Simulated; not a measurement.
### Question
MgSe (rock salt, Fm-3m) is relaxed with DFT-HSE06 with PAW potentials. What lattice parameters of the conventional cell result?

### Answer
a = 5.466 Å.

### Question
Is it a metal or does it have a gap at this level?

### Answer
A gap of 2.66 eV, indirect.

Measured, for comparison: a (Å) 5.460 [room temperature; as given in M J Lucero, T M Henderson, G E Scuseria, Journal of Physics Condensed Matter (2012), arXiv:1111.4515] against 5.466. The calculation is for a static lattice.

The HSE06 relaxation kept the symmetry of its start. The hybrid was solved on a coarse mesh, the path and, where they were found, the r²SCAN edge points; its band edges are the extreme levels among these. Scalar-relativistic: spin–orbit coupling is off unless named, which matters more the heavier the elements.

Potentials: the later of the program's two PAW sets.
